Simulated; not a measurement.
# BH₂+ (triplet): PBE, BLYP, r2SCAN, B97M-V, PBE0, B3LYP over vertical spin and charge gaps, def2-QZVPP

Aim: run BH₂+ (triplet) with these functionals over vertical spin and charge gaps, and hold them against the top wave-function level at the same points.

Computed with an electronic-structure code, Gaussian basis. Level: def2-QZVPP, all electrons in the functionals.

Plan: PBE, BLYP, r2SCAN, B97M-V, PBE0, B3LYP, at charge 1, triplet; charge 0, doublet; charge 0, quartet; charge 1, singlet; charge 1, quintet.

2 further runs of the same task are left out: 2 set aside as unsound or not needed.

## 1. What is computed

The geometry is a PBE0/def2-TZVP stationary point (not a proven minimum).

3 atoms, charge 1, spin multiplicity 3.

Atoms are counted from 1 here; the program's logs count them from 0.

Bond lengths: B1–H2 1.291 Å, B1–H3 1.291 Å. Angles: H2–B1–H3 66.8°.

Coordinates:

```
B     0.0000    0.0000   -0.1694
H     0.0000    0.7106    0.9083
H     0.0000   -0.7106    0.9083
```

No dispersion term is added; B97M-V holds VV10 nonlocal correlation. B3LYP takes the VWN-RPA correlation.

The geometry shown and the zero of energy belong to the point charge 1, triplet. The yardstick, UCCSD(T), and other wave-function levels (R restricted, U unrestricted, valence and pair active spaces) come from earlier runs.

## 2. PBE, charge 1, triplet

in.yaml reads:

```yaml
crystal:
  periodic: [false, false, false]
  atoms:
    - {symbol: B, position_ang: [0.000000, 0.000000, -0.169375]}
    - {symbol: H, position_ang: [0.000000, 0.710556, 0.908347]}
    - {symbol: H, position_ang: [0.000000, -0.710556, 0.908347]}
basis:
  gaussian: {orbitals: "def2-QZVPP.json"}
total_charge: 1
magnetization: {spin_polarized: true, initial_magnetization: 2}
hamiltonian: {xc: {name: PBE}}
output: {orbitals: {seedname: orbitals}}
```

Run with:

```sh
$ dft run in.yaml --threads 1 --pin off --events-out ev --progress --plain --max-ram 2393MiB
```

What it wrote:

```text
Functional definition: PBE
  name "PBE"
  cite "Perdew, Burke & Ernzerhof, Phys. Rev. Lett. 77, 3865 (1996) doi:10.1103/PhysRevLett.77.3865"
  parent pbe
  parameter kappa = 0.804
  parameter beta = 0.06672455060314922
  exchange = pbe_x(kappa = kappa, mu = beta*pi^2/3)
  correlation = pbe_c(beta = beta)
325 factors; their error is unknown
mean field evaluation 1: about -691.4893 eV, gradient 1.1e1 eV
mean field evaluation 2: about -692.1558 eV, gradient 4.5e0 eV
mean field evaluation 4: about -692.2827 eV, gradient 2.4e-1 eV
mean field evaluation 8: about -692.2815 eV, gradient 4.5e-4 eV
mean field -692.28146761 eV, -25.4408746895 hartree, gradient 1.9e-5 eV, S^2 2.002142; 0 other end points of the search recorded, 0 dependent functions left out
reference -692.28150352 eV, -25.4408760093 hartree; 4, 2 occupied and 113, 115 virtual orbitals, 325 factors
Total energy: -692.28150352 eV, -25.4408760093 hartree
```

Wall time 1.1 s (1 thread of Arm Neoverse V2, shared host).

From the report: ⟨S²⟩ of the determinant 2.002 (pure triplet: 2.00).

## 3. PBE, charge 0, doublet

Edit in.yaml of step 2 so:

```diff
@@ -8,4 +8,3 @@
   gaussian: {orbitals: "def2-QZVPP.json"}
-total_charge: 1
-magnetization: {spin_polarized: true, initial_magnetization: 2}
+magnetization: {spin_polarized: true, initial_magnetization: 1}
 hamiltonian: {xc: {name: PBE}}
```

Launched as before.

What it wrote, cut to the lines that bear on the results:

```text
Functional definition: PBE
  name "PBE"
  cite "Perdew, Burke & Ernzerhof, Phys. Rev. Lett. 77, 3865 (1996) doi:10.1103/PhysRevLett.77.3865"
  parent pbe
[...]
325 factors; their error is unknown
[...]
mean field -702.46792573 eV, -25.8152201208 hartree, gradient 1.2e-5 eV, S^2 0.753927; 5 other end points of the search recorded, 0 dependent functions left out
reference -702.46796517 eV, -25.8152215700 hartree; 4, 3 occupied and 113, 114 virtual orbitals, 325 factors
Total energy: -702.46796517 eV, -25.8152215700 hartree
```

It took 2.8 s on 1 thread of Arm Neoverse V2, shared host.

From the report: ⟨S²⟩ of the determinant 0.754 (pure doublet: 0.75).

From charge 1, triplet: -10.186 eV.

## 4. PBE, charge 0, quartet

Edit in.yaml of step 3 so:

```diff
@@ -8,3 +8,3 @@
   gaussian: {orbitals: "def2-QZVPP.json"}
-magnetization: {spin_polarized: true, initial_magnetization: 1}
+magnetization: {spin_polarized: true, initial_magnetization: 3}
 hamiltonian: {xc: {name: PBE}}
```

The command is unchanged.

What it wrote, cut to the lines that bear on the results:

```text
Functional definition: PBE
  name "PBE"
  cite "Perdew, Burke & Ernzerhof, Phys. Rev. Lett. 77, 3865 (1996) doi:10.1103/PhysRevLett.77.3865"
  parent pbe
[...]
325 factors; their error is unknown
[...]
mean field -700.76397246 eV, -25.7526009930 hartree, gradient 1.6e-5 eV, S^2 3.751137; 0 other end points of the search recorded, 0 dependent functions left out
reference -700.76401838 eV, -25.7526026805 hartree; 5, 2 occupied and 112, 115 virtual orbitals, 325 factors
Total energy: -700.76401838 eV, -25.7526026805 hartree
```

Wall time 0.96 s (1 thread of Arm Neoverse V2, shared host).

From the report: ⟨S²⟩ of the determinant 3.751 (pure quartet: 3.75).

From charge 1, triplet: -8.483 eV.

## 5. PBE, charge 1, singlet

Edit in.yaml of step 4 so:

```diff
@@ -8,3 +8,4 @@
   gaussian: {orbitals: "def2-QZVPP.json"}
-magnetization: {spin_polarized: true, initial_magnetization: 3}
+total_charge: 1
+magnetization: {spin_polarized: true, initial_magnetization: 0}
 hamiltonian: {xc: {name: PBE}}
```

The command is unchanged.

What it wrote, cut to the lines that bear on the results:

```text
Functional definition: PBE
  name "PBE"
  cite "Perdew, Burke & Ernzerhof, Phys. Rev. Lett. 77, 3865 (1996) doi:10.1103/PhysRevLett.77.3865"
  parent pbe
[...]
325 factors; their error is unknown
[...]
mean field -691.95236869 eV, -25.4287805272 hartree, gradient 5.4e-6 eV, S^2 0.880174; 8 other end points of the search recorded, 0 dependent functions left out
reference -691.95240250 eV, -25.4287817696 hartree; 3, 3 occupied and 114, 114 virtual orbitals, 325 factors
Total energy: -691.95240250 eV, -25.4287817696 hartree
```

Run time: 6.5 s. Hardware: 1 thread of Arm Neoverse V2, shared host.

From the report: ⟨S²⟩ of the determinant 0.880 (pure singlet: 0.00). The determinant is far from a pure spin state, so its energy mixes those of several spin states (harmless only where they are near-degenerate, as at dissociation).

From charge 1, triplet: +0.329 eV.

## 6. PBE, charge 1, quintet

Edit in.yaml of step 5 so:

```diff
@@ -9,3 +9,3 @@
 total_charge: 1
-magnetization: {spin_polarized: true, initial_magnetization: 0}
+magnetization: {spin_polarized: true, initial_magnetization: 4}
 hamiltonian: {xc: {name: PBE}}
```

Launched as before.

What it wrote, cut to the lines that bear on the results:

```text
Functional definition: PBE
  name "PBE"
  cite "Perdew, Burke & Ernzerhof, Phys. Rev. Lett. 77, 3865 (1996) doi:10.1103/PhysRevLett.77.3865"
  parent pbe
[...]
325 factors; their error is unknown
[...]
mean field -683.91709553 eV, -25.1334896852 hartree, gradient 6.8e-5 eV, S^2 6.000004; 0 other end points of the search recorded, 0 dependent functions left out
reference -683.91713886 eV, -25.1334912776 hartree; 5, 1 occupied and 112, 116 virtual orbitals, 325 factors
Total energy: -683.91713886 eV, -25.1334912776 hartree
```

Wall time 1.1 s (1 thread of Arm Neoverse V2, shared host).

From the report: ⟨S²⟩ of the determinant 6.000 (pure quintet: 6.00).

From charge 1, triplet: +8.364 eV.

## 7. BLYP, charge 1, triplet

Edit in.yaml of step 6 so:

```diff
@@ -9,4 +9,3 @@
 total_charge: 1
-magnetization: {spin_polarized: true, initial_magnetization: 4}
-hamiltonian: {xc: {name: PBE}}
-output: {orbitals: {seedname: orbitals}}
+magnetization: {spin_polarized: true, initial_magnetization: 2}
+hamiltonian: {xc: {name: BLYP}}
```

The command is unchanged.

What it wrote, cut to the lines that bear on the results:

```text
Functional definition: BLYP
  name "BLYP"
  cite "Becke, Phys. Rev. A 38, 3098 (1988) doi:10.1103/PhysRevA.38.3098"
  cite "Lee, Yang & Parr, Phys. Rev. B 37, 785 (1988) doi:10.1103/PhysRevB.37.785"
[...]
325 factors; their error is unknown
[...]
mean field -693.25342999 eV, -25.4765936481 hartree, gradient 1.3e-5 eV, S^2 2.002362; 0 other end points of the search recorded, 0 dependent functions left out
reference -693.25366028 eV, -25.4766021110 hartree; 4, 2 occupied and 113, 115 virtual orbitals, 325 factors
Total energy: -693.25366028 eV, -25.4766021110 hartree
```

Wall time 1.1 s (1 thread of Arm Neoverse V2, shared host).

From the report: ⟨S²⟩ of the determinant 2.002 (pure triplet: 2.00).

## 8. BLYP, charge 0, doublet

Edit in.yaml of step 7 so:

```diff
@@ -8,4 +8,3 @@
   gaussian: {orbitals: "def2-QZVPP.json"}
-total_charge: 1
-magnetization: {spin_polarized: true, initial_magnetization: 2}
+magnetization: {spin_polarized: true, initial_magnetization: 1}
 hamiltonian: {xc: {name: BLYP}}
```

The command is unchanged.

What it wrote, cut to the lines that bear on the results:

```text
Functional definition: BLYP
  name "BLYP"
  cite "Becke, Phys. Rev. A 38, 3098 (1988) doi:10.1103/PhysRevA.38.3098"
  cite "Lee, Yang & Parr, Phys. Rev. B 37, 785 (1988) doi:10.1103/PhysRevB.37.785"
[...]
325 factors; their error is unknown
[...]
mean field -703.44282803 eV, -25.8510471195 hartree, gradient 1.2e-5 eV, S^2 0.752436; 4 other end points of the search recorded, 0 dependent functions left out
reference -703.44309555 eV, -25.8510569505 hartree; 4, 3 occupied and 113, 114 virtual orbitals, 325 factors
Total energy: -703.44309555 eV, -25.8510569505 hartree
```

Wall time 2.9 s (1 thread of Arm Neoverse V2, shared host).

From the report: ⟨S²⟩ of the determinant 0.752 (pure doublet: 0.75).

From charge 1, triplet: -10.189 eV.

## 9. BLYP, charge 0, quartet

Edit in.yaml of step 8 so:

```diff
@@ -8,3 +8,3 @@
   gaussian: {orbitals: "def2-QZVPP.json"}
-magnetization: {spin_polarized: true, initial_magnetization: 1}
+magnetization: {spin_polarized: true, initial_magnetization: 3}
 hamiltonian: {xc: {name: BLYP}}
```

The command is unchanged.

What it wrote, cut to the lines that bear on the results:

```text
Functional definition: BLYP
  name "BLYP"
  cite "Becke, Phys. Rev. A 38, 3098 (1988) doi:10.1103/PhysRevA.38.3098"
  cite "Lee, Yang & Parr, Phys. Rev. B 37, 785 (1988) doi:10.1103/PhysRevB.37.785"
[...]
325 factors; their error is unknown
[...]
mean field -701.43379890 eV, -25.7772166607 hartree, gradient 7.5e-6 eV, S^2 3.751266; 0 other end points of the search recorded, 0 dependent functions left out
reference -701.43406342 eV, -25.7772263817 hartree; 5, 2 occupied and 112, 115 virtual orbitals, 325 factors
Total energy: -701.43406342 eV, -25.7772263817 hartree
```

It took 1.1 s on 1 thread of Arm Neoverse V2, shared host.

From the report: ⟨S²⟩ of the determinant 3.751 (pure quartet: 3.75).

From charge 1, triplet: -8.180 eV.

## 10. BLYP, charge 1, singlet

Edit in.yaml of step 9 so:

```diff
@@ -8,3 +8,4 @@
   gaussian: {orbitals: "def2-QZVPP.json"}
-magnetization: {spin_polarized: true, initial_magnetization: 3}
+total_charge: 1
+magnetization: {spin_polarized: true, initial_magnetization: 0}
 hamiltonian: {xc: {name: BLYP}}
```

The command is unchanged.

What it wrote, cut to the lines that bear on the results:

```text
Functional definition: BLYP
  name "BLYP"
  cite "Becke, Phys. Rev. A 38, 3098 (1988) doi:10.1103/PhysRevA.38.3098"
  cite "Lee, Yang & Parr, Phys. Rev. B 37, 785 (1988) doi:10.1103/PhysRevB.37.785"
[...]
325 factors; their error is unknown
[...]
mean field -693.02391786 eV, -25.4681592329 hartree, gradient 4.4e-6 eV, S^2 0.868498; 8 other end points of the search recorded, 0 dependent functions left out
reference -693.02414961 eV, -25.4681677497 hartree; 3, 3 occupied and 114, 114 virtual orbitals, 325 factors
Total energy: -693.02414961 eV, -25.4681677497 hartree
```

Run time: 7.5 s. Hardware: 1 thread of Arm Neoverse V2, shared host.

From the report: ⟨S²⟩ of the determinant 0.868 (pure singlet: 0.00). The determinant is far from a pure spin state, so its energy mixes those of several spin states (harmless only where they are near-degenerate, as at dissociation).

From charge 1, triplet: +0.230 eV.

## 11. BLYP, charge 1, quintet

Edit in.yaml of step 10 so:

```diff
@@ -9,3 +9,3 @@
 total_charge: 1
-magnetization: {spin_polarized: true, initial_magnetization: 0}
+magnetization: {spin_polarized: true, initial_magnetization: 4}
 hamiltonian: {xc: {name: BLYP}}
```

Same command.

What it wrote, cut to the lines that bear on the results:

```text
Functional definition: BLYP
  name "BLYP"
  cite "Becke, Phys. Rev. A 38, 3098 (1988) doi:10.1103/PhysRevA.38.3098"
  cite "Lee, Yang & Parr, Phys. Rev. B 37, 785 (1988) doi:10.1103/PhysRevB.37.785"
[...]
325 factors; their error is unknown
[...]
mean field -684.32956470 eV, -25.1486476474 hartree, gradient 1.2e-5 eV, S^2 6.000003; 0 other end points of the search recorded, 0 dependent functions left out
reference -684.32985126 eV, -25.1486581784 hartree; 5, 1 occupied and 112, 116 virtual orbitals, 325 factors
Total energy: -684.32985126 eV, -25.1486581784 hartree
```

Run time: 1.1 s. Hardware: 1 thread of Arm Neoverse V2, shared host.

From the report: ⟨S²⟩ of the determinant 6.000 (pure quintet: 6.00).

From charge 1, triplet: +8.924 eV.

## 12. r2SCAN, charge 1, triplet

Edit in.yaml of step 11 so:

```diff
@@ -9,3 +9,3 @@
 total_charge: 1
-magnetization: {spin_polarized: true, initial_magnetization: 4}
-hamiltonian: {xc: {name: BLYP}}
+magnetization: {spin_polarized: true, initial_magnetization: 2}
+hamiltonian: {xc: {name: r2SCAN}}
```

Same command.

What it wrote, cut to the lines that bear on the results:

```text
Functional definition: r2SCAN
  name "r2SCAN"
  cite "Furness, Kaplan, Ning, Perdew & Sun, J. Phys. Chem. Lett. 11, 8208 (2020) doi:10.1021/acs.jpclett.0c02405"
  cite "Furness, Kaplan, Ning, Perdew & Sun, J. Phys. Chem. Lett. 11, 9248 (2020) doi:10.1021/acs.jpclett.0c03077"
  parent r2scan
[...]
325 factors; their error is unknown
[...]
mean field -693.23923170 eV, -25.4760718705 hartree, gradient 5.3e-5 eV, S^2 2.004504; 0 other end points of the search recorded, 0 dependent functions left out
reference -693.23924282 eV, -25.4760722792 hartree; 4, 2 occupied and 113, 115 virtual orbitals, 325 factors
Total energy: -693.23924282 eV, -25.4760722792 hartree
```

Run time: 1.8 s. Hardware: 1 thread of Arm Neoverse V2, shared host.

From the report: ⟨S²⟩ of the determinant 2.005 (pure triplet: 2.00).

## 13. r2SCAN, charge 0, doublet

Edit in.yaml of step 12 so:

```diff
@@ -8,4 +8,3 @@
   gaussian: {orbitals: "def2-QZVPP.json"}
-total_charge: 1
-magnetization: {spin_polarized: true, initial_magnetization: 2}
+magnetization: {spin_polarized: true, initial_magnetization: 1}
 hamiltonian: {xc: {name: r2SCAN}}
```

Same command.

What it wrote, cut to the lines that bear on the results:

```text
Functional definition: r2SCAN
  name "r2SCAN"
  cite "Furness, Kaplan, Ning, Perdew & Sun, J. Phys. Chem. Lett. 11, 8208 (2020) doi:10.1021/acs.jpclett.0c02405"
  cite "Furness, Kaplan, Ning, Perdew & Sun, J. Phys. Chem. Lett. 11, 9248 (2020) doi:10.1021/acs.jpclett.0c03077"
  parent r2scan
[...]
325 factors; their error is unknown
[...]
mean field -703.29099992 eV, -25.8454675395 hartree, gradient 2.9e-5 eV, S^2 0.757217; 2 other end points of the search recorded, 0 dependent functions left out
reference -703.29101556 eV, -25.8454681142 hartree; 4, 3 occupied and 113, 114 virtual orbitals, 325 factors
Total energy: -703.29101556 eV, -25.8454681142 hartree
```

Wall time 2.6 s (1 thread of Arm Neoverse V2, shared host).

From the report: ⟨S²⟩ of the determinant 0.757 (pure doublet: 0.75).

From charge 1, triplet: -10.052 eV.

## 14. r2SCAN, charge 0, quartet

Edit in.yaml of step 13 so:

```diff
@@ -8,3 +8,3 @@
   gaussian: {orbitals: "def2-QZVPP.json"}
-magnetization: {spin_polarized: true, initial_magnetization: 1}
+magnetization: {spin_polarized: true, initial_magnetization: 3}
 hamiltonian: {xc: {name: r2SCAN}}
```

Launched as before.

What it wrote, cut to the lines that bear on the results:

```text
Functional definition: r2SCAN
  name "r2SCAN"
  cite "Furness, Kaplan, Ning, Perdew & Sun, J. Phys. Chem. Lett. 11, 8208 (2020) doi:10.1021/acs.jpclett.0c02405"
  cite "Furness, Kaplan, Ning, Perdew & Sun, J. Phys. Chem. Lett. 11, 9248 (2020) doi:10.1021/acs.jpclett.0c03077"
  parent r2scan
[...]
325 factors; their error is unknown
[...]
mean field -701.75880497 eV, -25.7891604134 hartree, gradient 6.6e-5 eV, S^2 3.752211; 0 other end points of the search recorded, 0 dependent functions left out
reference -701.75882313 eV, -25.7891610807 hartree; 5, 2 occupied and 112, 115 virtual orbitals, 325 factors
Total energy: -701.75882313 eV, -25.7891610807 hartree
```

Wall time 1.8 s (1 thread of Arm Neoverse V2, shared host).

From the report: ⟨S²⟩ of the determinant 3.752 (pure quartet: 3.75).

From charge 1, triplet: -8.520 eV.

## 15. r2SCAN, charge 1, singlet

Edit in.yaml of step 14 so:

```diff
@@ -8,3 +8,4 @@
   gaussian: {orbitals: "def2-QZVPP.json"}
-magnetization: {spin_polarized: true, initial_magnetization: 3}
+total_charge: 1
+magnetization: {spin_polarized: true, initial_magnetization: 0}
 hamiltonian: {xc: {name: r2SCAN}}
```

Launched as before.

What it wrote, cut to the lines that bear on the results:

```text
Functional definition: r2SCAN
  name "r2SCAN"
  cite "Furness, Kaplan, Ning, Perdew & Sun, J. Phys. Chem. Lett. 11, 8208 (2020) doi:10.1021/acs.jpclett.0c02405"
  cite "Furness, Kaplan, Ning, Perdew & Sun, J. Phys. Chem. Lett. 11, 9248 (2020) doi:10.1021/acs.jpclett.0c03077"
  parent r2scan
[...]
325 factors; their error is unknown
[...]
mean field -692.79482703 eV, -25.4597403001 hartree, gradient 4.4e-7 eV, S^2 0.908901; 6 other end points of the search recorded, 0 dependent functions left out
reference -692.79483854 eV, -25.4597407232 hartree; 3, 3 occupied and 114, 114 virtual orbitals, 325 factors
Total energy: -692.79483854 eV, -25.4597407232 hartree
```

Wall time 14 s (1 thread of Arm Neoverse V2, shared host).

From the report: ⟨S²⟩ of the determinant 0.909 (pure singlet: 0.00). The determinant is far from a pure spin state, so its energy mixes those of several spin states (harmless only where they are near-degenerate, as at dissociation).

From charge 1, triplet: +0.444 eV.

## 16. r2SCAN, charge 1, quintet

Edit in.yaml of step 15 so:

```diff
@@ -9,3 +9,3 @@
 total_charge: 1
-magnetization: {spin_polarized: true, initial_magnetization: 0}
+magnetization: {spin_polarized: true, initial_magnetization: 4}
 hamiltonian: {xc: {name: r2SCAN}}
```

Launched as before.

What it wrote, cut to the lines that bear on the results:

```text
Functional definition: r2SCAN
  name "r2SCAN"
  cite "Furness, Kaplan, Ning, Perdew & Sun, J. Phys. Chem. Lett. 11, 8208 (2020) doi:10.1021/acs.jpclett.0c02405"
  cite "Furness, Kaplan, Ning, Perdew & Sun, J. Phys. Chem. Lett. 11, 9248 (2020) doi:10.1021/acs.jpclett.0c03077"
  parent r2scan
[...]
325 factors; their error is unknown
[...]
mean field -685.05263446 eV, -25.1752199711 hartree, gradient 8.4e-6 eV, S^2 6.000012; 0 other end points of the search recorded, 0 dependent functions left out
reference -685.05264743 eV, -25.1752204477 hartree; 5, 1 occupied and 112, 116 virtual orbitals, 325 factors
Total energy: -685.05264743 eV, -25.1752204477 hartree
```

It took 1.6 s on 1 thread of Arm Neoverse V2, shared host.

From the report: ⟨S²⟩ of the determinant 6.000 (pure quintet: 6.00).

From charge 1, triplet: +8.187 eV.

## 17. B97M-V, charge 1, triplet

Edit in.yaml of step 16 so:

```diff
@@ -9,3 +9,3 @@
 total_charge: 1
-magnetization: {spin_polarized: true, initial_magnetization: 4}
-hamiltonian: {xc: {name: r2SCAN}}
+magnetization: {spin_polarized: true, initial_magnetization: 2}
+hamiltonian: {xc: {name: B97M-V}}
```

The command is unchanged.

What it wrote, cut to the lines that bear on the results:

```text
Functional definition: B97M-V
  name "B97M-V"
  cite "Mardirossian & Head-Gordon, J. Chem. Phys. 142, 074111 (2015) doi:10.1063/1.4907719"
  cite "Becke, J. Chem. Phys. 107, 8554 (1997) doi:10.1063/1.475007"
  cite "Vydrov & Van Voorhis, J. Chem. Phys. 133, 244103 (2010) doi:10.1063/1.3521275"
  # Of w^i u^j: cxij and so on, Table III.
[...]
  gx(w, u) = cx00 + cx01*u + cx02*u^2 + (cx10 + cx11*u)*w
[...]
  gos(w, u) = cos00 + cos01*u + cos03*u^3 + cos10*w + cos32*w^3*u^2
[...]
      + integral(e_c_pw_mod_opposite_spin*gos(b97_w_opposite, b97_u_opposite)) + vv10(b, c)
325 factors; their error is unknown
[...]
mean field -693.74477429 eV, -25.4946502182 hartree, gradient 2.1e-5 eV, S^2 2.001592; 0 other end points of the search recorded, 0 dependent functions left out
reference -693.74482322 eV, -25.4946520160 hartree; 4, 2 occupied and 113, 115 virtual orbitals, 325 factors
Total energy: -693.74482322 eV, -25.4946520160 hartree
```

Run time: 4.4 s. Hardware: 1 thread of Arm Neoverse V2, shared host.

From the report: ⟨S²⟩ of the determinant 2.002 (pure triplet: 2.00).

## 18. B97M-V, charge 0, doublet

Edit in.yaml of step 17 so:

```diff
@@ -8,4 +8,3 @@
   gaussian: {orbitals: "def2-QZVPP.json"}
-total_charge: 1
-magnetization: {spin_polarized: true, initial_magnetization: 2}
+magnetization: {spin_polarized: true, initial_magnetization: 1}
 hamiltonian: {xc: {name: B97M-V}}
```

Same command.

What it wrote, cut to the lines that bear on the results:

```text
Functional definition: B97M-V
  name "B97M-V"
  cite "Mardirossian & Head-Gordon, J. Chem. Phys. 142, 074111 (2015) doi:10.1063/1.4907719"
  cite "Becke, J. Chem. Phys. 107, 8554 (1997) doi:10.1063/1.475007"
  cite "Vydrov & Van Voorhis, J. Chem. Phys. 133, 244103 (2010) doi:10.1063/1.3521275"
  # Of w^i u^j: cxij and so on, Table III.
[...]
  gx(w, u) = cx00 + cx01*u + cx02*u^2 + (cx10 + cx11*u)*w
[...]
  gos(w, u) = cos00 + cos01*u + cos03*u^3 + cos10*w + cos32*w^3*u^2
[...]
      + integral(e_c_pw_mod_opposite_spin*gos(b97_w_opposite, b97_u_opposite)) + vv10(b, c)
325 factors; their error is unknown
[...]
mean field -704.06389043 eV, -25.8738707417 hartree, gradient 2.3e-5 eV, S^2 0.756139; 4 other end points of the search recorded, 0 dependent functions left out
reference -704.06394715 eV, -25.8738728261 hartree; 4, 3 occupied and 113, 114 virtual orbitals, 325 factors
Total energy: -704.06394715 eV, -25.8738728261 hartree
```

Run time: 9.5 s. Hardware: 1 thread of Arm Neoverse V2, shared host.

From the report: ⟨S²⟩ of the determinant 0.756 (pure doublet: 0.75).

From charge 1, triplet: -10.319 eV.

(Part 1 of 2 ends here.)
